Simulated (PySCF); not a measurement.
# A diatomic session: LiH

One job finds the state of LiH, follows it along the bond with each method and fits the curves.

Program: PySCF 2.14.0. Level of theory: Li def2-SVPD, H def2-SVPD, no relativity. These are calculated values, not measurements.

**Measured values to compare with.**

Huber and Herzberg, Constants of Diatomic Molecules, 1979 reports, for the gas: bond length Re 1.5957 Å; harmonic wavenumber ωe 1405.65 cm⁻¹.

The results are compared with them further down.

### 1 Set-up

A driver script around PySCF takes these settings:

| Item | Value |
| --- | --- |
| atoms | Li, H |
| charge | 0 |
| basis | Li def2-SVPD, H def2-SVPD |
| Hamiltonian | no relativity |
| basis functions | 20 |
| electrons treated | 4 |
| masses in u | 7.0160, 1.0078 |
| levels | PBE0, PBE, r²SCAN, B97-3, PBEsol, revPBE, HSE06, HF, MP2, SCS-MP2, CCSD, CCSD(T) |
| grid | 80 radial by 434 angular points |
| occupations | held fixed by the projection of orbital angular momentum |
| dissociation limit | Li + H, each in its ground configuration |
| starting distance in angstrom | 1.605 |
| values of 2S to try | 0, 2 |

Started as:

```
$ OMP_NUM_THREADS=1 python dia.py task.json out
```

The job searches for the state first and then visits each distance with every level. Its results follow level by level.

### 2 Search for the lowest state

Unrestricted PBE0 solutions at 1.605 Å, counted from the lowest. The search isn't exhaustive.

| 2Ms+1 | unpaired | term | E (eV) | ⟨S²⟩ | ⟨Lz²⟩ | μ (D) |
| --- | --- | --- | --- | --- | --- | --- |
| 1 | none | ¹Σ⁺ | 0.00 | 0.00 | 0.00 | -5.79 |
| 3 | σ ↑↑ | ³Σ⁺ | 3.06 | 2.00 | 0.00 | 4.37 |
| 3 | σ ↑, π ↑ | ³Π | 3.86 | 2.00 | 1.00 | -0.25 |
| 1 | σ ↓, π ↑ | not assigned | 4.00 | 1.00 | 1.00 | 0.14 |

A term symbol stands only where ⟨S²⟩ and ⟨Lz²⟩ are near those of a pure state. A positive dipole means Li(−)H(+).

The most promising solutions are followed along the bond (rough minima from three points):

| 2Ms+1 | unpaired | R at minimum (Å) | energy at minimum (eV) |
| --- | --- | --- | --- |
| 1 | none | 1.60 | 0.00 |
| 3 | σ ↑↑ | not bracketed | ≤ 2.90 |

The search made 5 SCF attempts at the starting distance; with the short scans it took 1.1 s of wall time (1 thread, shared host).

### 3 First curve: PBE0

State followed: ¹Σ⁺ (singlet), closed shell. The scan is laid around 1.598 Å.

The SCF at the reference distance, 1.598 Å, printed:

```text
******** <class 'pyscf.dft.uks_symm.SymAdaptedUKS'> ********
method = SymAdaptedUKS
initial guess = minao
damping factor = 0
level_shift factor = 0
DIIS = <class 'pyscf.scf.diis.CDIIS'>
diis_start_cycle = 1
diis_space = 10
diis_damp = 0
SCF conv_tol = 1e-09
SCF conv_tol_grad = None
SCF max_cycles = 60
direct_scf = False
max_memory 909 MB (current use 215 MB)
number electrons alpha = 2  beta = 2
XC library pyscf.dft.libxc version 7.0.0
    S. Lehtola, C. Steigemann, M. J.T. Oliveira, and M. A.L. Marques.,  SoftwareX 7, 1–5 (2018)
XC functionals = PBE0
    C. Adamo and V. Barone.,  J. Chem. Phys. 110, 6158 (1999)
    M. Ernzerhof and G. E. Scuseria.,  J. Chem. Phys. 110, 5029 (1999)
small_rho_cutoff = 0
Overwritten attributes  get_j get_jk get_occ get_hcore get_k  of <class 'pyscf.dft.uks_symm.SymAdaptedUKS'>
Set gradient conv threshold to 3.16228e-05
init E= -8.04559446788574
cycle= 1 E= -8.04490385807574  delta_E= 0.000691  |g|= 9.03e-05  |ddm|= 0.00233
cycle= 2 E= -8.04490387923914  delta_E= -2.12e-08  |g|= 3.38e-05  |ddm|= 0.000257
cycle= 3 E= -8.04490388053751  delta_E= -1.3e-09  |g|= 5.72e-06  |ddm|= 7.69e-05
cycle= 4 E= -8.04490388067481  delta_E= -1.37e-10  |g|= 2.28e-06  |ddm|= 2.29e-05
Extra cycle  E= -8.04490388068265  delta_E= -7.84e-12  |g|= 7.08e-07  |ddm|= 6.08e-06
converged SCF energy = -8.04490388068265  <S^2> = -5.7731597e-15  2S+1 = 1
```

The curve and what changes along it:

| R (Å) | E (eV) | μ (D) | Mulliken charge of Li (e) | Mayer bond order | ⟨S²⟩ | HOMO (eV) | LUMO (eV) |
| --- | --- | --- | --- | --- | --- | --- | --- |
| 1.3743 | 0.2208 | -5.39 | 0.38 | 0.90 | 0.00 | -5.51 | -0.91 |
| 1.4382 | 0.1040 | -5.50 | 0.39 | 0.89 | 0.00 | -5.47 | -0.95 |
| 1.5021 | 0.0348 | -5.60 | 0.40 | 0.88 | 0.00 | -5.44 | -0.99 |
| 1.5501 | 0.0083 | -5.69 | 0.40 | 0.87 | 0.00 | -5.41 | -1.03 |
| 1.5980 | 0.0000 | -5.78 | 0.41 | 0.87 | 0.00 | -5.37 | -1.06 |
| 1.6459 | 0.0069 | -5.87 | 0.41 | 0.87 | 0.00 | -5.34 | -1.09 |
| 1.7099 | 0.0358 | -5.99 | 0.40 | 0.87 | 0.00 | -5.29 | -1.14 |
| 1.7898 | 0.0968 | -6.14 | 0.39 | 0.87 | 0.00 | -5.23 | -1.20 |
| 1.8856 | 0.1968 | -6.33 | 0.38 | 0.87 | 0.00 | -5.16 | -1.28 |
| 2.0135 | 0.3602 | -6.59 | 0.36 | 0.88 | 0.00 | -5.06 | -1.38 |

Fit: Re = 1.599 Å, ωe = 1429 cm⁻¹, ωexe = 23.7 cm⁻¹, αe = 0.213 cm⁻¹, Be = 7.483 cm⁻¹, De = 2.32 eV, μ = -5.78 D.

Orbitals nearest the gap at 1.598 Å:

| spin | orbital | ε (eV) | filled | made of |
| --- | --- | --- | --- | --- |
| both | σ | -5.37 | yes | H s 69 %, Li s 20 %, Li p 11 % |
| both | σ | -1.06 | no | Li s 59 %, Li p 38 % |
| both | π | 0.06 | no | Li p 101 % |
| both | π | 0.06 | no | Li p 101 % |

Polarisability there: 23.9 bohr³ along the bond, 30.7 across it.

### 4 Fields at the reference distance

The fields below are evaluated on a grid from the run's orbitals.

Frontier orbitals at PBE0, with the share of their density that lies nearest to each atom:

| orbital | energy (eV) | lies on |
| --- | --- | --- |
| HOMO | -5.37 | H2 86 %; Li1 14 % |
| LUMO | -1.06 | Li1 94 %; H2 6 % |

ELF in a plane through or near 2 of the atoms.

Values, 10 rows by 14 columns:
```
0.00 0.00 0.00 0.00 0.01 0.03 0.09 0.17 0.15 0.05 0.01 0.00 0.00 0.00
0.00 0.00 0.00 0.01 0.14 0.58 0.89 0.96 0.96 0.89 0.57 0.10 0.00 0.00
0.00 0.00 0.00 0.01 0.26 0.75 0.98 1.00 1.00 1.00 0.97 0.70 0.03 0.00
0.00 0.00 0.00 0.00 0.00 0.01 0.12 0.99 1.00 1.00 1.00 0.99 0.37 0.01
0.00 0.00 0.00 0.06 0.98 1.00 0.37 0.87 1.00 1.00 1.00 1.00 0.73 0.04
0.00 0.00 0.00 0.30 1.00 1.00 0.76 0.82 1.00 1.00 1.00 1.00 0.78 0.06
0.00 0.00 0.00 0.00 0.20 0.34 0.05 0.95 1.00 1.00 1.00 1.00 0.60 0.03
0.00 0.00 0.00 0.00 0.03 0.16 0.71 1.00 1.00 1.00 1.00 0.93 0.14 0.00
0.00 0.00 0.00 0.01 0.29 0.82 0.98 1.00 1.00 0.99 0.92 0.48 0.01 0.00
0.00 0.00 0.00 0.00 0.04 0.21 0.48 0.67 0.66 0.41 0.13 0.01 0.00 0.00
```
The map spans 6.8 Å across and 5.2 Å up, centred on the molecule. Atoms in the plane (x, y in Å): Li1 (-0.8, 0.0), H2 (0.8, 0.0).

On the surface of density 0.002 e/bohr³ the electrostatic potential runs, from the 1st to the 99th percentile, from -2.49 to 9.01 V.

### 5 Other states along the same grid

State 2: ³Σ⁺ (triplet), unpaired electrons σ ↑↑, an excited solution.

Output of the SCF at 1.598 Å:

```text
[... 13 set-up lines left out, the same as in an earlier log ...]
max_memory 909 MB (current use 223 MB)
number electrons alpha = 3  beta = 1
[... 7 set-up lines left out, the same as in an earlier log ...]
init E= -7.93241219925364
cycle= 1 E= -7.93206202269191  delta_E= 0.00035  |g|= 0.000101  |ddm|= 0.00242
cycle= 2 E= -7.93206203510099  delta_E= -1.24e-08  |g|= 1.52e-05  |ddm|= 0.000235
cycle= 3 E= -7.93206203560804  delta_E= -5.07e-10  |g|= 1.55e-06  |ddm|= 9.67e-05
Extra cycle  E= -7.93206203561902  delta_E= -1.1e-11  |g|= 4.12e-07  |ddm|= 2.4e-05
converged SCF energy = -7.93206203561902  <S^2> = 2.0000037  2S+1 = 3.0000025
```

No constants are quoted: no minimum is bracketed among the points kept.

Energy (eV) from the lowest point of the lowest state:

| R (Å) | lowest | state 2 |
| --- | --- | --- |
| 1.374 | 0.221 | 3.567 |
| 1.438 | 0.104 | 3.386 |
| 1.502 | 0.035 | 3.240 |
| 1.550 | 0.008 | 3.148 |
| 1.598 | 0.000 | 3.071 |
| 1.646 | 0.007 | 3.004 |
| 1.710 | 0.036 | 2.929 |
| 1.790 | 0.097 | 2.853 |
| 1.886 | 0.197 | 2.781 |
| 2.014 | 0.360 | 2.707 |

### 6 PBE (GGA)

Output of the SCF at 1.598 Å:

```text
[... 17 set-up lines left out, the same as in an earlier log ...]
XC functionals = PBE
    J. P. Perdew, K. Burke, and M. Ernzerhof.,  Phys. Rev. Lett. 77, 3865 (1996)
    J. P. Perdew, K. Burke, and M. Ernzerhof.,  Phys. Rev. Lett. 78, 1396 (1997)
    J. P. Perdew, K. Burke, and M. Ernzerhof.,  Phys. Rev. Lett. 77, 3865 (1996)
    J. P. Perdew, K. Burke, and M. Ernzerhof.,  Phys. Rev. Lett. 78, 1396 (1997)
[... 2 set-up lines left out, the same as in an earlier log ...]
init E= -8.03885755825633
cycle= 1 E= -8.0390659257372  delta_E= -0.000208  |g|= 0.00592  |ddm|= 0.0647
cycle= 2 E= -8.03905791577854  delta_E= 8.01e-06  |g|= 0.00613  |ddm|= 0.0269
cycle= 3 E= -8.03911588477149  delta_E= -5.8e-05  |g|= 0.000159  |ddm|= 0.0147
cycle= 4 E= -8.03911591784149  delta_E= -3.31e-08  |g|= 2.13e-05  |ddm|= 0.000256
cycle= 5 E= -8.03911591844296  delta_E= -6.01e-10  |g|= 3.14e-06  |ddm|= 3.77e-05
Extra cycle  E= -8.03911591844119  delta_E= 1.77e-12  |g|= 3.16e-06  |ddm|= 1.33e-05
converged SCF energy = -8.03911591844119  <S^2> = -6.2172489e-15  2S+1 = 1
```

Re = 1.603 Å, ωe = 1404 cm⁻¹, ωexe = 25.2 cm⁻¹, αe = 0.224 cm⁻¹, Be = 7.445 cm⁻¹, De = 2.36 eV, μ = -5.64 D.

### 7 r²SCAN

The SCF at the reference distance, 1.598 Å, printed:

```text
[... 17 set-up lines left out, the same as in an earlier log ...]
XC functionals = R2SCAN
    J. W. Furness, A. D. Kaplan, J. Ning, J. P. Perdew, and J. Sun.,  J. Phys. Chem. Lett. 11, 8208-8215 (2020)
    J. W. Furness, A. D. Kaplan, J. Ning, J. P. Perdew, and J. Sun.,  J. Phys. Chem. Lett. 11, 9248-9248 (2020)
    J. W. Furness, A. D. Kaplan, J. Ning, J. P. Perdew, and J. Sun.,  J. Phys. Chem. Lett. 11, 8208-8215 (2020)
    J. W. Furness, A. D. Kaplan, J. Ning, J. P. Perdew, and J. Sun.,  J. Phys. Chem. Lett. 11, 9248-9248 (2020)
[... 2 set-up lines left out, the same as in an earlier log ...]
init E= -8.06025957595989
cycle= 1 E= -8.06035498970671  delta_E= -9.54e-05  |g|= 0.00347  |ddm|= 0.0278
cycle= 2 E= -8.06036418712581  delta_E= -9.2e-06  |g|= 0.00263  |ddm|= 0.0167
cycle= 3 E= -8.06037368845184  delta_E= -9.5e-06  |g|= 6.87e-05  |ddm|= 0.00583
cycle= 4 E= -8.06037369794448  delta_E= -9.49e-09  |g|= 1.94e-05  |ddm|= 0.000325
cycle= 5 E= -8.06037369853033  delta_E= -5.86e-10  |g|= 2.32e-06  |ddm|= 6.24e-05
Extra cycle  E= -8.06037369853936  delta_E= -9.03e-12  |g|= 9.58e-07  |ddm|= 9.66e-06
converged SCF energy = -8.06037369853936  <S^2> = -6.6613381e-15  2S+1 = 1
```

Re = 1.607 Å, ωe = 1411 cm⁻¹, ωexe = 26.4 cm⁻¹, αe = 0.214 cm⁻¹, Be = 7.407 cm⁻¹, De = 2.44 eV, μ = -5.88 D. 2.4 s of CPU time for 12 points, integrals apart.

### 8 B97-3 (global hybrid GGA)

Output of the SCF at 1.598 Å:

```text
[... 13 set-up lines left out, the same as in an earlier log ...]
max_memory 909 MB (current use 227 MB)
[... 3 set-up lines left out, the same as in an earlier log ...]
XC functionals = HYB_GGA_XC_B97_3
    T. W. Keal and D. J. Tozer.,  J. Chem. Phys. 123, 121103 (2005)
[... 2 set-up lines left out, the same as in an earlier log ...]
init E= -8.07363840374028
cycle= 1 E= -8.07374233383861  delta_E= -0.000104  |g|= 0.00259  |ddm|= 0.0353
cycle= 2 E= -8.07375067874043  delta_E= -8.34e-06  |g|= 0.00118  |ddm|= 0.0117
cycle= 3 E= -8.07375245290599  delta_E= -1.77e-06  |g|= 7.05e-05  |ddm|= 0.00214
cycle= 4 E= -8.07375247184501  delta_E= -1.89e-08  |g|= 1.06e-05  |ddm|= 0.000399
cycle= 5 E= -8.07375247211619  delta_E= -2.71e-10  |g|= 2.33e-06  |ddm|= 4.97e-05
Extra cycle  E= -8.07375247212661  delta_E= -1.04e-11  |g|= 5.32e-07  |ddm|= 6.2e-06
converged SCF energy = -8.07375247212661  <S^2> = -5.3290705e-15  2S+1 = 1
```

Re = 1.590 Å, ωe = 1450 cm⁻¹, ωexe = 26.7 cm⁻¹, αe = 0.227 cm⁻¹, Be = 7.563 cm⁻¹, De = 2.48 eV, μ = -5.82 D. 1.3 s of CPU time for 12 points, integrals apart.

### 9 PBEsol

Log of the SCF at 1.598 Å:

```text
[... 17 set-up lines left out, the same as in an earlier log ...]
XC functionals = PBEsol
    J. P. Perdew, A. Ruzsinszky, G. I. Csonka, O. A. Vydrov, G. E. Scuseria, L. A. Constantin, X. Zhou, and K. Burke.,  Phys. Rev. Lett. 100, 136406 (2008)
    J. P. Perdew, A. Ruzsinszky, G. I. Csonka, O. A. Vydrov, G. E. Scuseria, L. A. Constantin, X. Zhou, and K. Burke.,  Phys. Rev. Lett. 100, 136406 (2008)
[... 2 set-up lines left out, the same as in an earlier log ...]
init E= -7.9650747473015
cycle= 1 E= -7.96524713874677  delta_E= -0.000172  |g|= 0.0111  |ddm|= 0.0764
cycle= 2 E= -7.96523991982806  delta_E= 7.22e-06  |g|= 0.0114  |ddm|= 0.0506
cycle= 3 E= -7.96543497413391  delta_E= -0.000195  |g|= 0.000144  |ddm|= 0.0257
cycle= 4 E= -7.96543499497156  delta_E= -2.08e-08  |g|= 1.55e-05  |ddm|= 0.000318
cycle= 5 E= -7.96543499532503  delta_E= -3.53e-10  |g|= 3.07e-06  |ddm|= 4.07e-05
Extra cycle  E= -7.96543499532611  delta_E= -1.07e-12  |g|= 2.57e-06  |ddm|= 9.25e-06
converged SCF energy = -7.96543499532611  <S^2> = -7.9936058e-15  2S+1 = 1
```

Re = 1.610 Å, ωe = 1387 cm⁻¹, ωexe = 25.2 cm⁻¹, αe = 0.224 cm⁻¹, Be = 7.378 cm⁻¹, De = 2.40 eV, μ = -5.67 D.

### 10 revPBE

Log of the SCF at 1.598 Å:

```text
[... 17 set-up lines left out, the same as in an earlier log ...]
XC functionals = PBE_R,PBE
    Y. Zhang and W. Yang.,  Phys. Rev. Lett. 80, 890 (1998)
[... 4 set-up lines left out, the same as in an earlier log ...]
init E= -8.06774258401729
cycle= 1 E= -8.0679857789321  delta_E= -0.000243  |g|= 0.00303  |ddm|= 0.0459
cycle= 2 E= -8.0679838347679  delta_E= 1.94e-06  |g|= 0.00297  |ddm|= 0.0123
cycle= 3 E= -8.06799779283329  delta_E= -1.4e-05  |g|= 0.000222  |ddm|= 0.00729
cycle= 4 E= -8.06799786342846  delta_E= -7.06e-08  |g|= 2.33e-05  |ddm|= 0.000379
cycle= 5 E= -8.06799786421459  delta_E= -7.86e-10  |g|= 1.49e-06  |ddm|= 4.26e-05
Extra cycle  E= -8.06799786421438  delta_E= 2.04e-13  |g|= 1.42e-06  |ddm|= 5.31e-06
converged SCF energy = -8.06799786421438  <S^2> = -6.2172489e-15  2S+1 = 1
```

Re = 1.610 Å, ωe = 1391 cm⁻¹, ωexe = 24.8 cm⁻¹, αe = 0.222 cm⁻¹, Be = 7.379 cm⁻¹, De = 2.35 eV, μ = -5.67 D. 1.2 s of CPU time for 12 points, integrals apart.

### 11 HSE06

Log of the SCF at 1.598 Å:

```text
[... 17 set-up lines left out, the same as in an earlier log ...]
XC functionals = HSE06
    J. Heyd, G. E. Scuseria, and M. Ernzerhof.,  J. Chem. Phys. 118, 8207 (2003)
    J. Heyd, G. E. Scuseria, and M. Ernzerhof.,  J. Chem. Phys. 124, 219906 (2006)
    A. V. Krukau, O. A. Vydrov, A. F. Izmaylov, and G. E. Scuseria.,  J. Chem. Phys. 125, 224106 (2006)
[... 2 set-up lines left out, the same as in an earlier log ...]
init E= -8.04710609970266
cycle= 1 E= -8.04710813307896  delta_E= -2.03e-06  |g|= 0.000215  |ddm|= 0.0104
cycle= 2 E= -8.04710819412897  delta_E= -6.11e-08  |g|= 0.000144  |ddm|= 0.00153
cycle= 3 E= -8.04710822273597  delta_E= -2.86e-08  |g|= 5.51e-06  |ddm|= 0.000284
cycle= 4 E= -8.04710822278539  delta_E= -4.94e-11  |g|= 1.29e-06  |ddm|= 4.07e-05
Extra cycle  E= -8.04710822278693  delta_E= -1.53e-12  |g|= 5.68e-07  |ddm|= 3.49e-06
converged SCF energy = -8.04710822278693  <S^2> = -5.3290705e-15  2S+1 = 1
```

Re = 1.599 Å, ωe = 1427 cm⁻¹, ωexe = 24.1 cm⁻¹, αe = 0.212 cm⁻¹, Be = 7.483 cm⁻¹, De = 2.33 eV, μ = -5.78 D.

### 12 RHF (mean field)

Log of the SCF at 1.598 Å:

```text
******** <class 'pyscf.scf.hf_symm.SymAdaptedRHF'> ********
method = SymAdaptedRHF
[... 12 set-up lines left out, the same as in an earlier log ...]
Overwritten attributes  get_j get_jk get_occ get_hcore get_k  of <class 'pyscf.scf.hf_symm.SymAdaptedRHF'>
[... 1 set-up line left out, the same as in an earlier log ...]
init E= -7.97866389497836
cycle= 1 E= -7.97941377557012  delta_E= -0.00075  |g|= 0.00806  |ddm|= 0.0827
cycle= 2 E= -7.97947444081379  delta_E= -6.07e-05  |g|= 0.00258  |ddm|= 0.0195
cycle= 3 E= -7.97948689234182  delta_E= -1.25e-05  |g|= 0.000749  |ddm|= 0.00844
cycle= 4 E= -7.97948834481014  delta_E= -1.45e-06  |g|= 0.00012  |ddm|= 0.00298
cycle= 5 E= -7.97948837514482  delta_E= -3.03e-08  |g|= 6.75e-06  |ddm|= 0.000613
cycle= 6 E= -7.97948837521196  delta_E= -6.71e-11  |g|= 4.86e-07  |ddm|= 4.16e-05
Extra cycle  E= -7.9794883752122  delta_E= -2.49e-13  |g|= 1.5e-07  |ddm|= 2.13e-06
converged SCF energy = -7.9794883752122
```

Re = 1.612 Å, ωe = 1439 cm⁻¹, ωexe = 21.4 cm⁻¹, αe = 0.195 cm⁻¹, Be = 7.364 cm⁻¹, De = 1.50 eV, μ = -6.08 D.

### 13 Adding correlation

Reference: RHF; core orbitals frozen: none.

The coupled-cluster run at the reference distance, 1.598 Å, printed:

```text
******** <class 'pyscf.cc.ccsd.CCSD'> ********
CC2 = 0
CCSD nocc = 2, nmo = 20
frozen orbitals []
max_cycle = 80
direct = 0
conv_tol = 1e-07
conv_tol_normt = 1e-05
diis_space = 8
diis_start_cycle = 0
diis_start_energy_diff = 1e+09
max_memory 909 MB (current use 227 MB)
Init t2, MP2 energy = -8.00583240611911  E_corr(MP2) -0.0263440309069083
Init E_corr(CCSD) = -0.0263440309069332
cycle = 1  E_corr(CCSD) = -0.0324518357284122  dE = -0.00610780482  norm(t1,t2) = 0.0287973
cycle = 2  E_corr(CCSD) = -0.034292687730344  dE = -0.001840852  norm(t1,t2) = 0.0109175
cycle = 3  E_corr(CCSD) = -0.0353102052424774  dE = -0.00101751751  norm(t1,t2) = 0.00534183
cycle = 4  E_corr(CCSD) = -0.0353593751760594  dE = -4.91699336e-05  norm(t1,t2) = 0.00222193
cycle = 5  E_corr(CCSD) = -0.035334871316222  dE = 2.45038598e-05  norm(t1,t2) = 0.000759604
cycle = 6  E_corr(CCSD) = -0.035336014142096  dE = -1.14282587e-06  norm(t1,t2) = 0.00027493
cycle = 7  E_corr(CCSD) = -0.0353377381039544  dE = -1.72396186e-06  norm(t1,t2) = 5.7492e-05
cycle = 8  E_corr(CCSD) = -0.035338026201779  dE = -2.88097825e-07  norm(t1,t2) = 1.5396e-05
cycle = 9  E_corr(CCSD) = -0.0353380592752143  dE = -3.30734353e-08  norm(t1,t2) = 3.90958e-06
CCSD converged
E(CCSD) = -8.014826434487418  E_corr = -0.03533805927521431
CCSD(T) correction = -3.9786568755027e-05
```

Correlation energy (eV) along the bond:

| R (Å) | MP2 | SCS-MP2 | CCSD | CCSD(T) | T1 |
| --- | --- | --- | --- | --- | --- |
| 1.374 | -0.742 | -0.881 | n/a | n/a | n/a |
| 1.438 | -0.733 | -0.872 | -0.976 | -0.977 | 0.009 |
| 1.502 | -0.726 | -0.864 | -0.969 | -0.970 | 0.009 |
| 1.550 | -0.721 | -0.858 | -0.965 | -0.966 | 0.009 |
| 1.598 | -0.717 | -0.854 | -0.962 | -0.963 | 0.010 |
| 1.646 | -0.713 | -0.850 | -0.960 | -0.961 | 0.010 |
| 1.710 | -0.710 | -0.847 | -0.959 | -0.960 | 0.011 |
| 1.790 | -0.707 | -0.844 | -0.961 | -0.962 | 0.012 |
| 1.886 | -0.707 | -0.844 | -0.968 | -0.969 | 0.013 |
| 2.014 | -0.709 | -0.848 | n/a | n/a | n/a |

RHF-MP2: Re = 1.600 Å, ωe = 1435 cm⁻¹, ωexe = 24.3 cm⁻¹, αe = 0.216 cm⁻¹, Be = 7.470 cm⁻¹, De = 2.14 eV.

RHF-SCS-MP2: Re = 1.600 Å, ωe = 1433 cm⁻¹, ωexe = 24.8 cm⁻¹, αe = 0.220 cm⁻¹, Be = 7.477 cm⁻¹, De = 2.27 eV.

RHF-CCSD: Re = 1.605 Å, ωe = 1401 cm⁻¹, ωexe = 26.5 cm⁻¹, αe = 0.235 cm⁻¹, Be = 7.426 cm⁻¹, De = 2.38 eV.

RHF-CCSD(T): Re = 1.605 Å, ωe = 1401 cm⁻¹, ωexe = 26.5 cm⁻¹, αe = 0.235 cm⁻¹, Be = 7.427 cm⁻¹, De = 2.38 eV.

### 14 The curves together

Energy (eV) from each level's lowest point:

| R (Å) | RHF | RHF-MP2 | RHF-SCS-MP2 | RHF-CCSD | RHF-CCSD(T) | PBE | PBEsol | revPBE | r²SCAN | PBE0 | B97-3 | HSE06 |
| --- | --- | --- | --- | --- | --- | --- | --- | --- | --- | --- | --- | --- |
| 1.374 | 0.252 | 0.226 | 0.225 | n/a | n/a | 0.223 | 0.233 | 0.235 | 0.233 | 0.221 | 0.208 | 0.220 |
| 1.438 | 0.124 | 0.107 | 0.106 | 0.109 | 0.109 | 0.107 | 0.114 | 0.115 | 0.113 | 0.104 | 0.095 | 0.104 |
| 1.502 | 0.045 | 0.036 | 0.036 | 0.038 | 0.038 | 0.037 | 0.041 | 0.041 | 0.040 | 0.035 | 0.029 | 0.035 |
| 1.550 | 0.013 | 0.009 | 0.009 | 0.010 | 0.010 | 0.009 | 0.012 | 0.012 | 0.011 | 0.008 | 0.006 | 0.008 |
| 1.598 | 0.000 | 0.000 | 0.000 | 0.000 | 0.000 | 0.000 | 0.000 | 0.000 | 0.000 | 0.000 | 0.000 | 0.000 |
| 1.646 | 0.003 | 0.007 | 0.007 | 0.005 | 0.005 | 0.006 | 0.003 | 0.003 | 0.004 | 0.007 | 0.010 | 0.007 |
| 1.710 | 0.028 | 0.035 | 0.036 | 0.031 | 0.031 | 0.032 | 0.027 | 0.027 | 0.030 | 0.036 | 0.042 | 0.036 |
| 1.790 | 0.087 | 0.096 | 0.096 | 0.087 | 0.087 | 0.089 | 0.081 | 0.082 | 0.087 | 0.097 | 0.107 | 0.096 |
| 1.886 | 0.186 | 0.196 | 0.196 | 0.180 | 0.180 | 0.184 | 0.172 | 0.173 | 0.182 | 0.197 | 0.211 | 0.196 |
| 2.014 | 0.353 | 0.360 | 0.359 | n/a | n/a | 0.339 | 0.321 | 0.324 | 0.338 | 0.360 | 0.380 | 0.359 |

### 15 Constants by level of theory

Lowest PBE0 solution found, without spin–orbit coupling: ¹Σ⁺ (singlet), closed shell. The other levels ran on it alone.

| level | Re (Å) | ωe (cm⁻¹) | De (eV) | μ (D) |
| --- | --- | --- | --- | --- |
| RHF | 1.612 | 1439 | 1.50 | -6.08 |
| RHF-MP2 | 1.600 | 1435 | 2.14 | n/a |
| RHF-SCS-MP2 | 1.600 | 1433 | 2.27 | n/a |
| RHF-CCSD | 1.605 | 1401 | 2.38 | n/a |
| RHF-CCSD(T) | 1.605 | 1401 | 2.38 | n/a |
| PBE | 1.603 | 1404 | 2.36 | -5.64 |
| PBEsol | 1.610 | 1387 | 2.40 | -5.67 |
| revPBE | 1.610 | 1391 | 2.35 | -5.67 |
| r²SCAN | 1.607 | 1411 | 2.44 | -5.88 |
| PBE0 | 1.599 | 1429 | 2.32 | -5.78 |
| B97-3 | 1.590 | 1450 | 2.48 | -5.82 |
| HSE06 | 1.599 | 1427 | 2.33 | -5.78 |
| measured | 1.5957 | 1405.65 | n/a | n/a |

De is counted to Li + H in their ground configurations. A positive dipole means Li(−)H(+).

Measured values: Huber and Herzberg, Constants of Diatomic Molecules, 1979.

Differences from the measured constants:

| level | Re (mÅ) | ωe (%) |
| --- | --- | --- |
| RHF | +16 | +2.3 |
| RHF-MP2 | +5 | +2.1 |
| RHF-SCS-MP2 | +4 | +1.9 |
| RHF-CCSD | +9 | -0.3 |
| RHF-CCSD(T) | +9 | -0.3 |
| PBE | +7 | -0.1 |
| PBEsol | +15 | -1.3 |
| revPBE | +14 | -1.0 |
| r²SCAN | +11 | +0.4 |
| PBE0 | +3 | +1.6 |
| B97-3 | -5 | +3.1 |
| HSE06 | +3 | +1.5 |

Time per point (s) on 1 thread, shared host (CPU time, shared integrals of 0.0049 s apart; correlated levels include their reference; CCSD comes with the CCSD(T) run); the times are rough: RHF 0.01, RHF-MP2 0.014, RHF-SCS-MP2 0.014, RHF-CCSD(T) 0.083, PBE 0.14, PBEsol 0.096, revPBE 0.096, r²SCAN 0.2, PBE0 0.23, B97-3 0.11, HSE06 0.27.

Cheap and still within 10 mÅ and 2.5 % of the measured constants: RHF-SCS-MP2 (0.014 s), RHF-MP2 (0.014 s), against 0.27 s for the dearest run.

**Reading.** Judged by the measured constants: best bond length PBE0 and HSE06 (+3 mÅ), worst RHF (+16 mÅ); best wavenumber PBE (-0.1 %), worst B97-3 (+3.1 %). In a basis this small the correlated methods are far from their limit, so the ranking is that of method and basis together. Among the levels with a De in the table, it runs from 1.50 eV (RHF) to 2.48 eV (B97-3).
